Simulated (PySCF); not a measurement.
# N2O: core binding energies at several levels of theory

How much do the core binding energies of N2O (`N#[N+][O-]`) depend on the level of theory, and what does each level cost?

The runs use PySCF 2.14.0, with density-fitted response routines of our own; the level of theory stands in each step. All values are computed, except where a source is named. Atoms count from 0, in the outputs and in this text.

**Experimental background.**

From Zheng, Zhang, Jin, Southworth, Cheng, Phys. Chem. Chem. Phys. 2022, 24, 13587, for the gas: O1s binding energy of O2 541.42 eV; N1s binding energy of N1 412.59 eV; N1s binding energy of N0 408.71 eV.

The results are compared with them further down.

### 1 The molecule as given

3 atoms, charge 0, multiplicity 1; geometry from: GFN2-xTB. The atoms were then displaced at random by about 0.01 Å, so the start is not that level's minimum.

Bonds of the start (Å): N0–N1 1.08, N1–O2 1.14.

### 2 Relaxing the molecule at PBE0-D3(BJ)/def2-SVP

What the job is given:

```
{"job": {"xc": "PBE0", "basis": "def2-SVP", "d3": "d3bj", "grid": 1, "shake": 0.01, "kind": "geom"}, "charge": 0, "multiplicity": 1}
N     -1.096390     0.077100    -0.001610
N     -0.016770     0.098090    -0.006350
O      1.119170     0.100270    -0.011220
```

Started as:

```bash
$ OMP_NUM_THREADS=1 python probes_run.py task.json out
```

This one command runs all jobs of the session in turn.

Log:

```text
step   0  E = -184.31844364  max force = 0.147379
step   1  E = -184.32715643  max force = 0.018538
step   2  E = -184.32734115  max force = 0.005552
step   3  E = -184.32735933  max force = 0.000220
step   4  E = -184.32735936  max force = 0.000056
optimisation converged
```

Run time: 2.1 s. Hardware: 1 thread of Arm Neoverse V1, shared host; peak memory 0.25 GiB.

Along the way:

```tsv
step	energy from step 0 (eV)	largest force component (eV/Å)
0	0.0000	7.5785
1	-0.2371	0.9533
2	-0.2421	0.2855
3	-0.2426	0.0113
4	-0.2426	0.0029
```

Distances of close pairs at the start and the end, largest changes first:

```tsv
bond	before (Å)	after (Å)	change (Å)
N0–N1	1.080	1.126	+0.046
N1–O2	1.136	1.173	+0.037
```

The final coordinates are the input of the step that follows.

```tsv
at the end point	value
point group (found at 0.08 Å tolerance)	Cinfv
rotational constants (GHz, main isotopes)	12.776, 12.776
dipole moment (D)	0.02
```

### 3 Core holes by ΔSCF: SCAN, X2C

What the job is given:

```
{"job": {"kind": "xps"}, "charge": 0, "multiplicity": 1}
N     -0.770380     0.390387     0.065618
N      0.355170     0.418166     0.053975
O      1.527726     0.446938     0.041874
```

Method: delta-SCF UKS SCAN, pcX-2 on the ionised atom, pcseg-1 elsewhere, spin-free X2C.

Log:

```text
ground state, core basis on atom 0 (N), 73 functions
  cycle   1  E = -184.61448130  |g| = 6.67e-01
  cycle   2  E = -184.20761238  |g| = 1.64e+00
  cycle   3  E = -184.62712932  |g| = 5.74e-01
  cycle   4  E = -184.69442703  |g| = 1.20e-01
  cycle   5  E = -184.69720714  |g| = 1.57e-02
  cycle   6  E = -184.69725525  |g| = 3.23e-03
  cycle   7  E = -184.69725706  |g| = 7.95e-04
  cycle   8  E = -184.69725627  |g| = 3.16e-04
  E(ground) = -184.70624789 Eh
hole in N 1s of atom 0
  cycle   1  E = -169.01610079  |g| = 1.84e+00
  cycle   2  E = -166.44736793  |g| = 2.89e+00
  cycle   3  E = -168.80892983  |g| = 1.43e+00
  cycle   4  E = -169.64008874  |g| = 3.36e-01
  cycle   5  E = -169.67154714  |g| = 1.72e-01
  cycle   6  E = -169.67992097  |g| = 7.63e-02
  cycle   7  E = -169.68192927  |g| = 2.66e-02
  cycle   8  E = -169.68230013  |g| = 7.11e-03
  cycle   9  E = -169.68234075  |g| = 2.39e-03
  cycle  10  E = -169.68235079  |g| = 1.33e-03
  cycle  11  E = -169.68235241  |g| = 3.24e-04
  E(ion) = -169.69137100 Eh   <S^2> = 0.8227   hole on atom = 1.000   binding energy = 408.576 eV
ground state, core basis on atom 1 (N), 73 functions
  cycle   1  E = -184.70454469  |g| = 7.38e-02
  cycle   2  E = -184.70448401  |g| = 2.55e-02
  cycle   3  E = -184.70403081  |g| = 5.43e-02
  cycle   4  E = -184.70454140  |g| = 1.81e-02
  cycle   5  E = -184.70460655  |g| = 2.83e-03
  cycle   6  E = -184.70460855  |g| = 1.84e-04
  E(ground) = -184.71320977 Eh
hole in N 1s of atom 1
  cycle   1  E = -168.89306482  |g| = 1.85e+00
  cycle   2  E = -167.90765031  |g| = 2.33e+00
  cycle   3  E = -168.70558823  |g| = 1.41e+00
  cycle   4  E = -169.06304030  |g| = 1.01e+00
  cycle   5  E = -169.51635117  |g| = 2.59e-01
  cycle   6  E = -169.53409577  |g| = 1.46e-01
  cycle   7  E = -169.54095573  |g| = 6.85e-02
  cycle   8  E = -169.54292809  |g| = 1.63e-02
  cycle   9  E = -169.54315116  |g| = 4.78e-03
  cycle  10  E = -169.54323761  |g| = 4.79e-03
  cycle  11  E = -169.54342777  |g| = 1.87e-03
  cycle  12  E = -169.54345517  |g| = 2.17e-03
  cycle  13  E = -169.54345650  |g| = 8.92e-04
  cycle  14  E = -169.54345711  |g| = 1.51e-04
  E(ion) = -169.54910212 Eh   <S^2> = 0.8561   hole on atom = 1.000   binding energy = 412.636 eV
ground state, core basis on atom 2 (O), 73 functions
  cycle   1  E = -184.71317892  |g| = 1.06e-01
  cycle   2  E = -184.70553045  |g| = 2.04e-01
  cycle   3  E = -184.71165663  |g| = 1.01e-01
  cycle   4  E = -184.71341328  |g| = 4.36e-02
  cycle   5  E = -184.71377693  |g| = 1.60e-03
  cycle   6  E = -184.71377792  |g| = 4.94e-04
  E(ground) = -184.71926682 Eh
hole in O 1s of atom 2
  cycle   1  E = -164.00673118  |g| = 2.22e+00
  cycle   2  E = -162.10141585  |g| = 2.90e+00
  cycle   3  E = -163.64537746  |g| = 1.60e+00
  cycle   4  E = -164.63912522  |g| = 6.40e-01
  cycle   5  E = -164.79893616  |g| = 1.60e-01
  cycle   6  E = -164.80671103  |g| = 4.99e-02
  cycle   7  E = -164.80754207  |g| = 1.33e-02
  cycle   8  E = -164.80762365  |g| = 1.81e-03
  cycle   9  E = -164.80762902  |g| = 9.33e-04
  cycle  10  E = -164.80763162  |g| = 4.28e-04
  E(ion) = -164.81406408 Eh   <S^2> = 0.7669   hole on atom = 1.000   binding energy = 541.648 eV
```

Wall time 2.9 s (1 thread of Arm Neoverse V1, shared host); peak memory 0.27 GiB.

Binding energies by hole, beside the orbital energy of the ground state; the difference holds orbital relaxation and, for a density functional, its self-interaction error:

```tsv
hole	stands for	environment	ΔSCF (eV)	−ε (eV)	⟨S²⟩	measured (eV)
N1s on N0	N0	nitrogen bonded to N	408.58	388.5	0.823	408.71
N1s on N1	N1	nitrogen bonded to N, O	412.64 (doubtful)	392.1	0.856	412.59
O1s on O2	O2	oxygen bonded to N	541.65	519.4	0.767	541.42
```

Measured: gas; Zheng, Zhang, Jin, Southworth, Cheng, Phys. Chem. Chem. Phys. 2022, 24, 13587.

Doubtful: the ion did not converge, its hole moved, or its ⟨S²⟩ is well above 0.75.

### 4 Core holes by ΔSCF: r2SCAN, X2C

What the job is given:

```
{"job": {"kind": "xps", "xc": "r2SCAN"}, "charge": 0, "multiplicity": 1}
N     -0.770380     0.390387     0.065618
N      0.355170     0.418166     0.053975
O      1.527726     0.446938     0.041874
```

Level: delta-SCF UKS r2SCAN, pcX-2 on the ionised atom, pcseg-1 elsewhere, spin-free X2C.

Log:

```text
ground state, core basis on atom 0 (N), 73 functions
  cycle   1  E = -184.58788386  |g| = 7.25e-01
  cycle   2  E = -184.10555793  |g| = 1.79e+00
  cycle   3  E = -184.60241915  |g| = 6.20e-01
  cycle   4  E = -184.68165409  |g| = 1.22e-01
  cycle   5  E = -184.68448491  |g| = 1.74e-02
  cycle   6  E = -184.68454509  |g| = 3.95e-03
  cycle   7  E = -184.68454931  |g| = 2.77e-04
  E(ground) = -184.68414366 Eh
hole in N 1s of atom 0
  cycle   1  E = -169.01354347  |g| = 1.84e+00
  cycle   2  E = -166.40439786  |g| = 2.91e+00
  cycle   3  E = -168.79803680  |g| = 1.43e+00
  cycle   4  E = -169.61963558  |g| = 3.73e-01
  cycle   5  E = -169.65811496  |g| = 1.88e-01
  cycle   6  E = -169.66880040  |g| = 7.65e-02
  cycle   7  E = -169.67064339  |g| = 2.83e-02
  cycle   8  E = -169.67098986  |g| = 3.47e-03
  cycle   9  E = -169.67100124  |g| = 1.03e-03
  cycle  10  E = -169.67100334  |g| = 6.55e-04
  cycle  11  E = -169.67100364  |g| = 6.05e-05
  E(ion) = -169.67050115 Eh   <S^2> = 0.7987   hole on atom = 1.000   binding energy = 408.542 eV
ground state, core basis on atom 1 (N), 73 functions
  cycle   1  E = -184.69033755  |g| = 9.95e-02
  cycle   2  E = -184.68370653  |g| = 1.91e-01
  cycle   3  E = -184.68932544  |g| = 9.06e-02
  cycle   4  E = -184.69055346  |g| = 5.30e-02
  cycle   5  E = -184.69107259  |g| = 1.39e-03
  cycle   6  E = -184.69107303  |g| = 1.76e-04
  E(ground) = -184.69090181 Eh
hole in N 1s of atom 1
  cycle   1  E = -168.88841400  |g| = 1.85e+00
  cycle   2  E = -167.85500980  |g| = 2.35e+00
  cycle   3  E = -168.65788578  |g| = 1.43e+00
  cycle   4  E = -169.03423572  |g| = 1.02e+00
  cycle   5  E = -169.50430870  |g| = 2.55e-01
  cycle   6  E = -169.51876219  |g| = 1.61e-01
  cycle   7  E = -169.52653670  |g| = 8.27e-02
  cycle   8  E = -169.52936722  |g| = 8.58e-03
  cycle   9  E = -169.52942841  |g| = 3.36e-03
  cycle  10  E = -169.52945637  |g| = 2.03e-03
  cycle  11  E = -169.52948495  |g| = 4.97e-04
  cycle  12  E = -169.52948586  |g| = 1.05e-04
  E(ion) = -169.52916560 Eh   <S^2> = 0.7937   hole on atom = 1.000   binding energy = 412.572 eV
ground state, core basis on atom 2 (O), 73 functions
  cycle   1  E = -184.69788855  |g| = 1.21e-01
  cycle   2  E = -184.68941358  |g| = 2.23e-01
  cycle   3  E = -184.69603698  |g| = 1.16e-01
  cycle   4  E = -184.69788840  |g| = 6.98e-02
  cycle   5  E = -184.69883864  |g| = 2.26e-03
  cycle   6  E = -184.69884091  |g| = 6.92e-04
  cycle   7  E = -184.69883962  |g| = 7.87e-05
  E(ground) = -184.69858075 Eh
hole in O 1s of atom 2
  cycle   1  E = -164.00031112  |g| = 2.22e+00
  cycle   2  E = -161.91228536  |g| = 2.97e+00
  cycle   3  E = -163.58896244  |g| = 1.62e+00
  cycle   4  E = -164.61333895  |g| = 6.65e-01
  cycle   5  E = -164.78409506  |g| = 1.67e-01
  cycle   6  E = -164.79261527  |g| = 5.30e-02
  cycle   7  E = -164.79350611  |g| = 1.57e-02
  cycle   8  E = -164.79360968  |g| = 2.67e-03
  cycle   9  E = -164.79361480  |g| = 6.39e-04
  cycle  10  E = -164.79361569  |g| = 3.07e-04
  E(ion) = -164.79321204 Eh   <S^2> = 0.7632   hole on atom = 1.000   binding energy = 541.653 eV
```

Run time: 2.8 s. Hardware: 1 thread of Arm Neoverse V1, shared host; peak memory 0.27 GiB.

Binding energies by hole, beside the orbital energy of the ground state; the difference holds orbital relaxation and, for a density functional, its self-interaction error:

```tsv
hole	stands for	environment	ΔSCF (eV)	−ε (eV)	⟨S²⟩	measured (eV)
N1s on N0	N0	nitrogen bonded to N	408.54	388.0	0.799	408.71
N1s on N1	N1	nitrogen bonded to N, O	412.57	391.6	0.794	412.59
O1s on O2	O2	oxygen bonded to N	541.65	518.9	0.763	541.42
```

Measured: gas; Zheng, Zhang, Jin, Southworth, Cheng, Phys. Chem. Chem. Phys. 2022, 24, 13587.

### 5 X-ray photoelectron lines: B3LYP, X2C

What the job is given:

```
{"job": {"kind": "xps", "xc": "B3LYP"}, "charge": 0, "multiplicity": 1}
N     -0.770380     0.390387     0.065618
N      0.355170     0.418166     0.053975
O      1.527726     0.446938     0.041874
```

Level: delta-SCF UKS B3LYP, pcX-2 on the ionised atom, pcseg-1 elsewhere, spin-free X2C.

Log:

```text
ground state, core basis on atom 0 (N), 73 functions
  cycle   1  E = -184.66721617  |g| = 7.61e-01
  cycle   2  E = -184.31993975  |g| = 1.61e+00
  cycle   3  E = -184.73949072  |g| = 4.07e-01
  cycle   4  E = -184.77144446  |g| = 1.03e-01
  cycle   5  E = -184.77342994  |g| = 8.07e-03
  cycle   6  E = -184.77344229  |g| = 1.51e-03
  cycle   7  E = -184.77344216  |g| = 2.84e-04
  E(ground) = -184.77337039 Eh
hole in N 1s of atom 0
  cycle   1  E = -169.09564139  |g| = 1.85e+00
  cycle   2  E = -166.95957993  |g| = 2.79e+00
  cycle   3  E = -169.08916275  |g| = 1.28e+00
  cycle   4  E = -169.70230519  |g| = 3.78e-01
  cycle   5  E = -169.74298904  |g| = 1.80e-01
  cycle   6  E = -169.75339680  |g| = 4.35e-02
  cycle   7  E = -169.75409643  |g| = 1.38e-02
  cycle   8  E = -169.75422235  |g| = 3.14e-03
  cycle   9  E = -169.75425631  |g| = 8.84e-04
  cycle  10  E = -169.75425831  |g| = 2.69e-04
  E(ion) = -169.75418010 Eh   <S^2> = 0.7889   hole on atom = 1.000   binding energy = 408.693 eV
ground state, core basis on atom 1 (N), 73 functions
  cycle   1  E = -184.77838650  |g| = 6.94e-02
  cycle   2  E = -184.77657567  |g| = 1.08e-01
  cycle   3  E = -184.77832373  |g| = 4.70e-02
  cycle   4  E = -184.77861646  |g| = 2.95e-02
  cycle   5  E = -184.77877958  |g| = 1.37e-03
  cycle   6  E = -184.77877982  |g| = 1.01e-04
  E(ground) = -184.77882546 Eh
hole in N 1s of atom 1
  cycle   1  E = -168.96929064  |g| = 1.86e+00
  cycle   2  E = -168.11885821  |g| = 2.28e+00
  cycle   3  E = -169.13979862  |g| = 1.09e+00
  cycle   4  E = -169.23645197  |g| = 9.11e-01
  cycle   5  E = -169.59769182  |g| = 1.80e-01
  cycle   6  E = -169.60806214  |g| = 6.76e-02
  cycle   7  E = -169.60984788  |g| = 1.27e-02
  cycle   8  E = -169.60997463  |g| = 3.28e-03
  cycle   9  E = -169.61003269  |g| = 3.31e-03
  cycle  10  E = -169.61013794  |g| = 1.75e-03
  cycle  11  E = -169.61014991  |g| = 6.96e-04
  cycle  12  E = -169.61015096  |g| = 6.04e-05
  E(ion) = -169.61019918 Eh   <S^2> = 0.7914   hole on atom = 1.000   binding energy = 412.759 eV
ground state, core basis on atom 2 (O), 73 functions
  cycle   1  E = -184.78761308  |g| = 8.40e-02
  cycle   2  E = -184.78465604  |g| = 1.38e-01
  cycle   3  E = -184.78745571  |g| = 5.90e-02
  cycle   4  E = -184.78791795  |g| = 3.49e-02
  cycle   5  E = -184.78814901  |g| = 1.16e-03
  cycle   6  E = -184.78814992  |g| = 2.50e-04
  E(ground) = -184.78775650 Eh
hole in O 1s of atom 2
  cycle   1  E = -164.09528573  |g| = 2.23e+00
  cycle   2  E = -162.79143732  |g| = 2.66e+00
  cycle   3  E = -164.15003098  |g| = 1.34e+00
  cycle   4  E = -164.74657812  |g| = 6.07e-01
  cycle   5  E = -164.88495930  |g| = 1.35e-01
  cycle   6  E = -164.89067865  |g| = 2.34e-02
  cycle   7  E = -164.89088077  |g| = 4.74e-03
  cycle   8  E = -164.89089158  |g| = 8.19e-04
  cycle   9  E = -164.89089302  |g| = 4.26e-04
  E(ion) = -164.89049265 Eh   <S^2> = 0.7587   hole on atom = 1.000   binding energy = 541.432 eV
```

It took 2.8 s on 1 thread of Arm Neoverse V1, shared host; peak memory 0.28 GiB.

Binding energies by hole, beside the orbital energy of the ground state; the difference holds orbital relaxation and, for a density functional, its self-interaction error:

```tsv
hole	stands for	environment	ΔSCF (eV)	−ε (eV)	⟨S²⟩	measured (eV)
N1s on N0	N0	nitrogen bonded to N	408.69	392.5	0.789	408.71
N1s on N1	N1	nitrogen bonded to N, O	412.76	396.1	0.791	412.59
O1s on O2	O2	oxygen bonded to N	541.43	523.7	0.759	541.42
```

Measured: gas; Zheng, Zhang, Jin, Southworth, Cheng, Phys. Chem. Chem. Phys. 2022, 24, 13587.

### 6 Core-electron binding energies: PBE0, X2C

What the job is given:

```
{"job": {"kind": "xps", "xc": "PBE0"}, "charge": 0, "multiplicity": 1}
N     -0.770380     0.390387     0.065618
N      0.355170     0.418166     0.053975
O      1.527726     0.446938     0.041874
```

Method: delta-SCF UKS PBE0, pcX-2 on the ionised atom, pcseg-1 elsewhere, spin-free X2C.

Log:

```text
ground state, core basis on atom 0 (N), 73 functions
  cycle   1  E = -184.47319776  |g| = 7.39e-01
  cycle   2  E = -184.22162361  |g| = 1.42e+00
  cycle   3  E = -184.55528799  |g| = 2.98e-01
  cycle   4  E = -184.57168697  |g| = 9.47e-02
  cycle   5  E = -184.57341825  |g| = 6.24e-03
  cycle   6  E = -184.57342463  |g| = 1.87e-03
  cycle   7  E = -184.57342557  |g| = 1.76e-04
  E(ground) = -184.57342030 Eh
hole in N 1s of atom 0
  cycle   1  E = -168.91367310  |g| = 1.85e+00
  cycle   2  E = -167.06815706  |g| = 2.64e+00
  cycle   3  E = -168.97179618  |g| = 1.22e+00
  cycle   4  E = -169.53300935  |g| = 3.35e-01
  cycle   5  E = -169.56507389  |g| = 1.62e-01
  cycle   6  E = -169.57367562  |g| = 3.26e-02
  cycle   7  E = -169.57417518  |g| = 1.01e-02
  cycle   8  E = -169.57430991  |g| = 4.22e-03
  cycle   9  E = -169.57437926  |g| = 1.07e-03
  cycle  10  E = -169.57438131  |g| = 5.32e-04
  cycle  11  E = -169.57438092  |g| = 2.73e-04
  E(ion) = -169.57437612 Eh   <S^2> = 0.8035   hole on atom = 1.000   binding energy = 408.145 eV
ground state, core basis on atom 1 (N), 73 functions
  cycle   1  E = -184.57931433  |g| = 8.73e-02
  cycle   2  E = -184.57719209  |g| = 1.16e-01
  cycle   3  E = -184.57898589  |g| = 6.20e-02
  cycle   4  E = -184.57961445  |g| = 2.95e-02
  cycle   5  E = -184.57977480  |g| = 6.49e-04
  cycle   6  E = -184.57977477  |g| = 8.81e-05
  E(ground) = -184.57984637 Eh
hole in N 1s of atom 1
  cycle   1  E = -168.78738292  |g| = 1.86e+00
  cycle   2  E = -168.09104960  |g| = 2.15e+00
  cycle   3  E = -169.06308248  |g| = 9.68e-01
  cycle   4  E = -169.11128518  |g| = 8.42e-01
  cycle   5  E = -169.41979110  |g| = 1.50e-01
  cycle   6  E = -169.42758470  |g| = 4.37e-02
  cycle   7  E = -169.42843517  |g| = 6.09e-03
  cycle   8  E = -169.42855309  |g| = 4.44e-03
  cycle   9  E = -169.42871789  |g| = 3.96e-03
  cycle  10  E = -169.42895732  |g| = 3.85e-03
  cycle  11  E = -169.42899569  |g| = 6.83e-04
  cycle  12  E = -169.42899928  |g| = 1.10e-04
  E(ion) = -169.42907568 Eh   <S^2> = 0.8313   hole on atom = 1.000   binding energy = 412.273 eV
ground state, core basis on atom 2 (O), 73 functions
  cycle   1  E = -184.58794184  |g| = 1.04e-01
  cycle   2  E = -184.58569654  |g| = 1.25e-01
  cycle   3  E = -184.58742942  |g| = 7.52e-02
  cycle   4  E = -184.58824637  |g| = 3.83e-02
  cycle   5  E = -184.58852795  |g| = 1.47e-03
  cycle   6  E = -184.58852840  |g| = 2.08e-04
  E(ground) = -184.58819730 Eh
hole in O 1s of atom 2
  cycle   1  E = -163.91324127  |g| = 2.23e+00
  cycle   2  E = -162.92134033  |g| = 2.47e+00
  cycle   3  E = -164.11088390  |g| = 1.21e+00
  cycle   4  E = -164.59306054  |g| = 5.51e-01
  cycle   5  E = -164.70667488  |g| = 1.20e-01
  cycle   6  E = -164.71130955  |g| = 1.63e-02
  cycle   7  E = -164.71141492  |g| = 3.55e-03
  cycle   8  E = -164.71142348  |g| = 9.14e-04
  cycle   9  E = -164.71142626  |g| = 5.24e-04
  cycle  10  E = -164.71142727  |g| = 1.55e-04
  E(ion) = -164.71107723 Eh   <S^2> = 0.7606   hole on atom = 1.000   binding energy = 540.884 eV
```

It took 2.7 s on 1 thread of Arm Neoverse V1, shared host; peak memory 0.28 GiB.

The holes in one table. −ε is the ground-state orbital energy:

```tsv
hole	stands for	environment	ΔSCF (eV)	−ε (eV)	⟨S²⟩	measured (eV)
N1s on N0	N0	nitrogen bonded to N	408.14	394.2	0.803	408.71
N1s on N1	N1	nitrogen bonded to N, O	412.27	397.8	0.831	412.59
O1s on O2	O2	oxygen bonded to N	540.88	525.8	0.761	541.42
```

Measured: gas; Zheng, Zhang, Jin, Southworth, Cheng, Phys. Chem. Chem. Phys. 2022, 24, 13587.

### 7 Core holes by ΔSCF: PBE, X2C

What the job is given:

```
{"job": {"kind": "xps", "xc": "PBE"}, "charge": 0, "multiplicity": 1}
N     -0.770380     0.390387     0.065618
N      0.355170     0.418166     0.053975
O      1.527726     0.446938     0.041874
```

Level: delta-SCF UKS PBE, pcX-2 on the ionised atom, pcseg-1 elsewhere, spin-free X2C.

Log:

```text
ground state, core basis on atom 0 (N), 73 functions
  cycle   1  E = -184.49524125  |g| = 7.58e-01
  cycle   2  E = -183.77229775  |g| = 2.15e+00
  cycle   3  E = -184.45485365  |g| = 8.32e-01
  cycle   4  E = -184.59609731  |g| = 1.65e-01
  cycle   5  E = -184.60098674  |g| = 3.36e-02
  cycle   6  E = -184.60120755  |g| = 9.19e-03
  cycle   7  E = -184.60122607  |g| = 5.69e-04
  cycle   8  E = -184.60122563  |g| = 3.13e-04
  E(ground) = -184.60118745 Eh
hole in N 1s of atom 0
  cycle   1  E = -168.96781715  |g| = 1.87e+00
  cycle   2  E = -165.88902849  |g| = 3.13e+00
  cycle   3  E = -168.64653456  |g| = 1.52e+00
  cycle   4  E = -169.55022604  |g| = 4.63e-01
  cycle   5  E = -169.60482713  |g| = 2.44e-01
  cycle   6  E = -169.62182616  |g| = 1.08e-01
  cycle   7  E = -169.62493186  |g| = 5.07e-02
  cycle   8  E = -169.62591814  |g| = 4.61e-03
  cycle   9  E = -169.62592656  |g| = 1.54e-03
  cycle  10  E = -169.62592759  |g| = 5.04e-04
  cycle  11  E = -169.62592797  |g| = 4.18e-05
  E(ion) = -169.62588500 Eh   <S^2> = 0.7766   hole on atom = 1.000   binding energy = 407.499 eV
ground state, core basis on atom 1 (N), 73 functions
  cycle   1  E = -184.60579336  |g| = 1.06e-01
  cycle   2  E = -184.60008406  |g| = 1.80e-01
  cycle   3  E = -184.60317750  |g| = 1.24e-01
  cycle   4  E = -184.60540512  |g| = 7.22e-02
  cycle   5  E = -184.60636933  |g| = 2.59e-03
  cycle   6  E = -184.60637038  |g| = 3.13e-04
  E(ground) = -184.60645426 Eh
hole in N 1s of atom 1
  cycle   1  E = -168.84588321  |g| = 1.88e+00
  cycle   2  E = -167.51382331  |g| = 2.57e+00
  cycle   3  E = -168.43284100  |g| = 1.57e+00
  cycle   4  E = -168.88326105  |g| = 1.13e+00
  cycle   5  E = -169.44930026  |g| = 3.19e-01
  cycle   6  E = -169.46155435  |g| = 2.55e-01
  cycle   7  E = -169.47457742  |g| = 1.79e-01
  cycle   8  E = -169.48663613  |g| = 3.34e-02
  cycle   9  E = -169.48706251  |g| = 1.36e-03
  cycle  10  E = -169.48706367  |g| = 6.79e-04
  cycle  11  E = -169.48706347  |g| = 4.17e-05
  E(ion) = -169.48714863 Eh   <S^2> = 0.7648   hole on atom = 1.000   binding energy = 411.417 eV
ground state, core basis on atom 2 (O), 73 functions
  cycle   1  E = -184.61535967  |g| = 1.29e-01
  cycle   2  E = -184.60481007  |g| = 2.46e-01
  cycle   3  E = -184.61180405  |g| = 1.47e-01
  cycle   4  E = -184.61479104  |g| = 8.62e-02
  cycle   5  E = -184.61620426  |g| = 3.07e-03
  cycle   6  E = -184.61620493  |g| = 1.23e-03
  cycle   7  E = -184.61620578  |g| = 1.39e-04
  E(ground) = -184.61576217 Eh
hole in O 1s of atom 2
  cycle   1  E = -163.95185312  |g| = 2.25e+00
  cycle   2  E = -160.98483396  |g| = 3.34e+00
  cycle   3  E = -163.22099999  |g| = 1.81e+00
  cycle   4  E = -164.51387529  |g| = 7.64e-01
  cycle   5  E = -164.73446149  |g| = 1.98e-01
  cycle   6  E = -164.74545586  |g| = 8.37e-02
  cycle   7  E = -164.74750532  |g| = 3.07e-02
  cycle   8  E = -164.74787377  |g| = 6.27e-03
  cycle   9  E = -164.74788952  |g| = 6.92e-04
  cycle  10  E = -164.74789008  |g| = 1.36e-04
  E(ion) = -164.74742883 Eh   <S^2> = 0.7583   hole on atom = 1.000   binding energy = 540.645 eV
```

Run time: 1.8 s. Hardware: 1 thread of Arm Neoverse V1, shared host; peak memory 0.28 GiB.

The holes in one table. −ε is the ground-state orbital energy:

```tsv
hole	stands for	environment	ΔSCF (eV)	−ε (eV)	⟨S²⟩	measured (eV)
N1s on N0	N0	nitrogen bonded to N	407.50	383.0	0.777	408.71
N1s on N1	N1	nitrogen bonded to N, O	411.42	386.4	0.765	412.59
O1s on O2	O2	oxygen bonded to N	540.64	513.3	0.758	541.42
```

Measured: gas; Zheng, Zhang, Jin, Southworth, Cheng, Phys. Chem. Chem. Phys. 2022, 24, 13587.

(Continued in part 2 of 3.)
